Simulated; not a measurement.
Nb3Sn (A15 (Cr3Si type)): measured values beside static-lattice DFT from the program (plane waves, PAW), each functional on its own relaxed cell.

Basis and source of the measured values:
- a, V: temperature not stated; as given in arXiv:2406.00817
- B₀: 0 K or low temperature; 4 K; as given in Z. W. Lu, Barry M. Klein, Physical Review Letters (1997), arXiv:cond-mat/9704251
- K_Hill, C44: room temperature; 300 K; as given in Z. W. Lu, Barry M. Klein, Physical Review Letters (1997), arXiv:cond-mat/9704251
- ΔH_f: room temperature; 298 K; as given in Amanda Wang, Ryan Kingsbury, Matthew McDermott et al., Scientific Reports (2021), doi:10.1038/s41598-021-94550-5

```csv
quantity,measured,PBE,PBEsol,r²SCAN
a (Å),5.289,5.319,5.258,5.305
V (Å³/atom),18.49,18.81,18.17,18.66
B₀ (GPa),165,162,176,170
K_Hill (GPa),160,–,177,170
C44 (GPa),39.6,–,33.7,28.5
ΔH_f (eV/atom),-0.16,-0.17,-0.21,-0.23
```

Where the basis is not the static lattice, differences also hold thermal and zero-point effects, which the calculations leave out.

All cells were relaxed under the symmetry of their starts (and spin orders); stability against distortions was not tested throughout. Named crystals with no word on spin ran without spin polarisation. Scalar-relativistic: spin–orbit coupling is off unless named, which matters more the heavier the elements.

Potentials: the earlier of the program's two PAW sets. The files were generated under PBE; for other functionals the program regenerates the frozen cores, and for LDA and PBEsol the local potential too.

The program is a plane-wave DFT code.

Formation energies count from the lowest solids of the elements computed at the same level, not from gases.
